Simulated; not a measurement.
# C7H8O: a spread of methods and bases, part 2 of 2

Gaussian basis; the settings change from run to run. Earlier steps stand in the parts before.

### Step 6. MP2/def2-SVPD

Input file in.yaml:

```yaml
crystal:
  periodic: [false, false, false]
  atoms:
    - {symbol: C, position_ang: [1.096852, -1.874173, 0.392231]}
    - {symbol: C, position_ang: [0.479096, -0.556823, 0.050820]}
    - {symbol: C, position_ang: [1.148737, 0.406972, -0.689497]}
    - {symbol: C, position_ang: [0.567619, 1.628384, -1.002307]}
    - {symbol: C, position_ang: [-0.717830, 1.900299, -0.566758]}
    - {symbol: C, position_ang: [-1.410909, 0.955254, 0.174359]}
    - {symbol: C, position_ang: [-0.817192, -0.260847, 0.479760]}
    - {symbol: O, position_ang: [-1.458355, -1.216607, 1.203371]}
    - {symbol: H, position_ang: [1.148229, -2.018195, 1.474812]}
    - {symbol: H, position_ang: [2.106189, -1.944903, -0.014627]}
    - {symbol: H, position_ang: [0.504291, -2.703279, -0.003793]}
    - {symbol: H, position_ang: [2.156453, 0.189351, -1.028824]}
    - {symbol: H, position_ang: [1.117186, 2.360190, -1.581807]}
    - {symbol: H, position_ang: [-1.188664, 2.848097, -0.800568]}
    - {symbol: H, position_ang: [-2.420408, 1.161999, 0.519008]}
    - {symbol: H, position_ang: [-2.334293, -0.898521, 1.437924]}
basis:
  gaussian: {orbitals: def2-SVPD}
hamiltonian: {xc: {name: HF}}
correlation: {method: mp2}
output: {forces: true}
```

Run with:

```bash
dft run in.yaml --threads 2 --pin off --events-out ev --progress --plain --max-ram 32768MiB --backend cpu
```

Log (excerpt; [...] marks lines left out):

```text
Functional definition: HF
  name "HF"
  cite "Fock, Z. Phys. 61, 126 (1930) doi:10.1007/BF01340294"
  parent pbe
[...]
2268 factors; integrals over basis functions are off by at most 1.0e-3 eV
[...]
mean field -9370.48248314 eV, -344.3588797142 hartree, gradient 2.0e-6 eV, S^2 0.000000; 0 other end points of the search recorded, 0 dependent functions left out; unrestricted orbitals would lower it
[...]
8 core orbitals not correlated: weight in the atoms' cores, before any rotation towards them, 1.000 or more for the frozen orbitals, at most 0.000 for the correlated occupied ones
reference -9370.48248314 eV, -344.3588797142 hartree; 21, 21 occupied and 198, 198 virtual orbitals, 2268 factors
second order -31.52228579 eV of doubles, -0.00000000 eV of singles
[...]
Total energy: -9402.00476893 eV, -345.5173023505 hartree
[...]
Atom 6 at    -0.817192    -0.260847     0.479760 Å, force     0.014066    -0.077608     0.028319 eV/Å
Atom 7 at    -1.458355    -1.216607     1.203371 Å, force    -0.045905    -0.486172     0.245817 eV/Å
Atom 8 at     1.148229    -2.018195     1.474812 Å, force     0.010300    -0.010953     0.233709 eV/Å
Atom 9 at     2.106189    -1.944903    -0.014627 Å, force     0.219682    -0.021299    -0.085722 eV/Å
Atom 10 at     0.504291    -2.703279    -0.003793 Å, force    -0.134520    -0.165069    -0.098094 eV/Å
Atom 11 at     2.156453     0.189351    -1.028824 Å, force     0.275942    -0.049305    -0.097854 eV/Å
Atom 12 at     1.117186     2.360190    -1.581807 Å, force     0.148377     0.199537    -0.157878 eV/Å
Atom 13 at    -1.188664     2.848097    -0.800568 Å, force    -0.129435     0.260881    -0.065207 eV/Å
Atom 14 at    -2.420408     1.161999     0.519008 Å, force    -0.256436     0.057523     0.086015 eV/Å
Atom 15 at    -2.334293    -0.898521     1.437924 Å, force    -0.252723     0.015600     0.103366 eV/Å
Dipole moment:    -0.189166     0.098830     0.036618 e Å
```

Run time: 21 s. Hardware: 2 threads of AMD EPYC 7R13, shared host; peak memory 0.94 GiB.

Largest force 0.549 eV/Å, dipole 1.04 D.

### Step 7. wB97M-V/STO-3G

in.yaml, as its differences from that of step 6:

```diff
@@ -20,5 +20,4 @@
 basis:
-  gaussian: {orbitals: def2-SVPD}
-hamiltonian: {xc: {name: HF}}
-correlation: {method: mp2}
+  gaussian: {orbitals: STO-3G}
+hamiltonian: {xc: {name: wB97M-V}}
 output: {forces: true}
```

Launched as before.

Log (excerpt; [...] marks lines left out):

```text
Functional definition: wB97M-V
  name "wB97M-V"
  cite "Mardirossian & Head-Gordon, J. Chem. Phys. 144, 214110 (2016) doi:10.1063/1.4952647"
  cite "Becke, J. Chem. Phys. 107, 8554 (1997) doi:10.1063/1.475007"
  cite "Vydrov & Van Voorhis, J. Chem. Phys. 133, 244103 (2010) doi:10.1063/1.3521275"
  # Of w^i u^j: cxij and so on, Table III.
[...]
  gx(w, u) = 1 - cx + cx01*u + cx10*w
  gss(w, u) = css00 + css04*u^4 + css10*w + css20*w^2 + css43*w^4*u^3
  gos(w, u) = cos00 + cos10*w + (cos20 + cos21*u)*w^2 + (cos60 + cos61*u)*w^6
[...]
      + integral(e_c_pw_mod_opposite_spin*gos(b97_w_opposite, b97_u_opposite)) + vv10(b, c)
684 factors; integrals over basis functions are off by at most 4.2e-5 eV
248 factors; integrals over basis functions are off by at most 1.7e-6 eV
[...]
Atom 6 at    -0.817192    -0.260847     0.479760 Å, force    -0.326948     0.691782    -0.180745 eV/Å
Atom 7 at    -1.458355    -1.216607     1.203371 Å, force     2.348205    -3.367019     0.538722 eV/Å
Atom 8 at     1.148229    -2.018195     1.474812 Å, force     0.029728     0.008870     0.263777 eV/Å
Atom 9 at     2.106189    -1.944903    -0.014627 Å, force     0.218431    -0.023434    -0.084189 eV/Å
Atom 10 at     0.504291    -2.703279    -0.003793 Å, force    -0.144406    -0.176767    -0.135942 eV/Å
Atom 11 at     2.156453     0.189351    -1.028824 Å, force     0.394584    -0.074195    -0.138256 eV/Å
Atom 12 at     1.117186     2.360190    -1.581807 Å, force     0.219518     0.283727    -0.228090 eV/Å
Atom 13 at    -1.188664     2.848097    -0.800568 Å, force    -0.194324     0.411934    -0.107172 eV/Å
Atom 14 at    -2.420408     1.161999     0.519008 Å, force    -0.309508     0.031990     0.121231 eV/Å
Atom 15 at    -2.334293    -0.898521     1.437924 Å, force    -2.859183     1.578947     0.515056 eV/Å
Dipole moment:    -0.224795     0.037323     0.080763 e Å
```

Run time: 5.5 s. Hardware: 2 threads of AMD EPYC 7R13, shared host.

Largest force 4.140 eV/Å, dipole 1.16 D.

### Step 8. LC-wPBE/aug-pcseg-2

Options: a grid of angular degree 47.

in.yaml, as its differences from that of step 7:

```diff
@@ -20,4 +20,3 @@
 basis:
-  gaussian: {orbitals: STO-3G}
-hamiltonian: {xc: {name: wB97M-V}}
-output: {forces: true}
+  gaussian: {orbitals: aug-pcseg-2, final_grid: {core_spheres: 20, valence_spheres: 16, degree: 47}}
+hamiltonian: {xc: {name: LC-wPBE}}
```

Run with:

```bash
dft run in.yaml --threads 2 --pin off --events-out ev --progress --plain --max-ram 32768MiB --backend cuda --devices 0, --max-vram 18GiB
```

Log (excerpt; [...] marks lines left out):

```text
Functional definition: LC-wPBE
  name "LC-wPBE"
  cite "Vydrov & Scuseria, J. Chem. Phys. 125, 234109 (2006) doi:10.1063/1.2409292"
  cite "Heyd & Scuseria, J. Chem. Phys. 120, 7274 (2004) doi:10.1063/1.1668634"
  cite "Ernzerhof & Perdew, J. Chem. Phys. 109, 3313 (1998) doi:10.1063/1.476928"
  cite "Perdew, Burke & Ernzerhof, Phys. Rev. Lett. 77, 3865 (1996) doi:10.1103/PhysRevLett.77.3865"
  parent pbe
[...]
2099 factors; their error is unknown
1223 factors; integrals over basis functions are off by at most 3.6e-5 eV
[...]
mean field -9433.69562106 eV, -346.6819196854 hartree, gradient 4.3e-5 eV, S^2 0.000000; 0 other end points of the search recorded, 5 dependent functions left out
reference -9433.69562107 eV, -346.6819196859 hartree; 29, 29 occupied and 518, 518 virtual orbitals, 2099 factors
Total energy: -9433.69562107 eV, -346.6819196859 hartree
```

Wall time 13 s (1 × H100 (card shared with other runs) with 2 threads of AMD EPYC 7R13, shared host); peak host memory 1.2 GiB.

### Step 9. BHLYP/cc-pVTZ

Options: multiplicity 3, a point charge of 1.00 e beside it, D4 dispersion.

in.yaml, as its differences from that of step 8:

```diff
@@ -20,3 +20,5 @@
 basis:
-  gaussian: {orbitals: aug-pcseg-2, final_grid: {core_spheres: 20, valence_spheres: 16, degree: 47}}
-hamiltonian: {xc: {name: LC-wPBE}}
+  gaussian: {orbitals: cc-pVTZ, point_charges: [{charge: 1.00, position_ang: [5.643, 0.213, 0.100]}]}
+magnetization: {spin_polarized: true, initial_magnetization: 2}
+hamiltonian: {xc: {name: BHLYP}, dispersion: d4}
+output: {forces: true}
```

The command is unchanged.

Log (excerpt; [...] marks lines left out):

```text
Functional definition: BHLYP
  name "BHLYP"
  cite "Becke, J. Chem. Phys. 98, 1372 (1993) doi:10.1063/1.464304"
  cite "Becke, Phys. Rev. A 38, 3098 (1988) doi:10.1103/PhysRevA.38.3098"
  cite "Lee, Yang & Parr, Phys. Rev. B 37, 785 (1988) doi:10.1103/PhysRevB.37.785"
[...]
2020 factors; their error is unknown
[...]
mean field -9430.27479802 eV, -346.5562067572 hartree, gradient 1.3e-5 eV, S^2 2.080149; 4 other end points of the search recorded, 0 dependent functions left out
[...]
reference -9430.27499253 eV, -346.5562139056 hartree; 30, 28 occupied and 322, 324 virtual orbitals, 2020 factors
Total energy: -9430.75500319 eV, -346.5738539720 hartree
Atom 0 at     1.096852    -1.874173     0.392231 Å, force    -0.014389    -0.171044     0.115776 eV/Å
Atom 1 at     0.479096    -0.556823     0.050820 Å, force     0.221836     0.455982    -0.286842 eV/Å
[...]
Atom 6 at    -0.817192    -0.260847     0.479760 Å, force     2.533933    -4.633090     1.032468 eV/Å
Atom 7 at    -1.458355    -1.216607     1.203371 Å, force    -0.258341     1.215809    -0.439922 eV/Å
Atom 8 at     1.148229    -2.018195     1.474812 Å, force    -0.029704     0.034941    -0.303943 eV/Å
Atom 9 at     2.106189    -1.944903    -0.014627 Å, force    -0.259091    -0.003220     0.044662 eV/Å
Atom 10 at     0.504291    -2.703279    -0.003793 Å, force     0.224870     0.255597     0.105759 eV/Å
Atom 11 at     2.156453     0.189351    -1.028824 Å, force    -0.324265    -0.019618     0.043129 eV/Å
Atom 12 at     1.117186     2.360190    -1.581807 Å, force    -0.291677    -0.183125     0.172190 eV/Å
Atom 13 at    -1.188664     2.848097    -0.800568 Å, force     0.167226    -0.360916     0.081945 eV/Å
Atom 14 at    -2.420408     1.161999     0.519008 Å, force     0.405144    -0.035846    -0.168893 eV/Å
Atom 15 at    -2.334293    -0.898521     1.437924 Å, force     0.333642    -0.247732    -0.045259 eV/Å
Dipole moment:    -0.714071     0.083270     0.159045 e Å
```

Run time: 15 s. Hardware: 1 × H100 (card shared with other runs) with 2 threads of AMD EPYC 7R13, shared host; peak host memory 0.97 GiB.

Largest force 5.381 eV/Å, dipole 3.54 D, ⟨S²⟩ 2.080.

### Step 10. RPA/def2-TZVPD

Set apart from the defaults: a grid of angular degree 23, finite nuclei.

in.yaml, as its differences from that of step 9:

```diff
@@ -20,5 +20,4 @@
 basis:
-  gaussian: {orbitals: cc-pVTZ, point_charges: [{charge: 1.00, position_ang: [5.643, 0.213, 0.100]}]}
-magnetization: {spin_polarized: true, initial_magnetization: 2}
-hamiltonian: {xc: {name: BHLYP}, dispersion: d4}
-output: {forces: true}
+  gaussian: {orbitals: def2-TZVPD, final_grid: {core_spheres: 8, valence_spheres: 7, degree: 23}, nuclear_model: gaussian}
+hamiltonian: {xc: {name: PBE0}}
+correlation: {method: rpa}
```

Launched as before.

Log (excerpt; [...] marks lines left out):

```text
Functional definition: PBE0
  name "PBE0"
  cite "Adamo & Barone, J. Chem. Phys. 110, 6158 (1999) doi:10.1063/1.478522"
  cite "Perdew, Burke & Ernzerhof, Phys. Rev. Lett. 77, 3865 (1996) doi:10.1103/PhysRevLett.77.3865"
  parent pbe
[...]
2490 factors; integrals over basis functions are off by at most 8.1e-4 eV
[...]
mean field -9429.06674452 eV, -346.5118116100 hartree, gradient 3.6e-6 eV, S^2 0.000000; 0 other end points of the search recorded, 0 dependent functions left out
8 core orbitals not correlated: weight in the atoms' cores, before any rotation towards them, 1.000 or more for the frozen orbitals, at most 0.000 for the correlated occupied ones
reference -9379.49331220 eV, -344.6900215746 hartree; 21, 21 occupied and 342, 342 virtual orbitals, 2490 factors
Total energy: -9432.14938542 eV, -346.6250965737 hartree
```

Run time: 9.5 s. Hardware: 1 × H100 (card shared with other runs) with 2 threads of AMD EPYC 7R13, shared host; peak host memory 2.1 GiB.

### Step 11. The runs in one table

| level | charge | multiplicity | geometry | functions | energy (eV) | time |
| --- | --- | --- | --- | --- | --- | --- |
| B3LYP/aug-pcseg-2 | 0 | 1 | relaxed | 552 | -9441.120 | 13 s |
| revPBE0/ANO-RCC-VTZP | 0 | 1 | relaxed | 352 | -9435.954 | 82 s |
| SVWN5/aug-cc-pVTZ | 1 | 2 | relaxed | 552 | -9349.326 | 17 s |
| revPBE0/6-31++G** | 0 | 1 | shaken | 200 | -9413.095 | 4.6 s |
| MP2/def2-SVPD | 0 | 1 | relaxed | 227 | -9402.005 | 21 s |
| wB97M-V/STO-3G | 0 | 1 | relaxed | 48 | -9317.289 | 5.5 s |
| LC-wPBE/aug-pcseg-2 | 0 | 1 | relaxed | 552 | -9433.696 | 13 s |
| BHLYP/cc-pVTZ | 0 | 3 | relaxed, point charge | 352 | -9430.755 | 15 s |
| RPA/def2-TZVPD | 0 | 1 | relaxed | 371 | -9432.149 | 9.5 s |

### Step 12. Results

The summary covers parts 1 to 2.

```
                                         quantity                       value
                                             runs                           9
                                         quickest    revPBE0/6-31++G**, 4.6 s
                                          slowest  revPBE0/ANO-RCC-VTZP, 82 s
spread of total energies, same state and geometry                    123.8 eV
                  dipole, same state and geometry              1.04 to 1.16 D
```

revPBE0/ANO-RCC-VTZP took 18 times as long as revPBE0/6-31++G**. The jobs differ in tasks and options as well as level. Total energies at one charge and spin differ by 124 eV between levels, so only differences within one level mean anything. At the PBE0-D4/def2-TZVP geometry and in the same state, runs without warnings or point charges leave forces up to 4.14 eV/Å (wB97M-V/STO-3G), against 67.0 eV/Å where the atoms were moved.
